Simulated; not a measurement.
### Question
CuAu (L1₀ or tetragonal B2, space group No. 123) is relaxed with r²SCAN (plane waves, PAW). What lattice parameters of the conventional cell result?

### Answer
a = 2.879 Å, c = 3.504 Å.

Measured, for comparison: a (Å) 2.800 [temperature not stated; as given in Niraj K. Nepal, Santosh Adhikari, Jefferson E. Bates et al., Physical review. B. (2019), arXiv:1905.09348] against 2.879; c (Å) 3.670 [temperature not stated; as given in arXiv:1607.02532] against 3.504. The calculation is for a static lattice.

Space group P4/mmm (L1₀ or tetragonal B2). Its axis ratio c/a = 1.22 departs by over 6 % from that of the usual cell of this phase: another minimum, or an error of the functional. Symmetry was held in the r²SCAN relaxation; its stability against distortions is not shown here. The run is not spin-polarised. Axis ratios of metals converge slowly with the k-mesh, so a and c are less sure than the volume. Spin–orbit coupling is left out wherever it is not named.

Potentials: the earlier of the program's two PAW sets. The files were generated under PBE; for other functionals the program regenerates the frozen cores, and for LDA and PBEsol the local potential too.
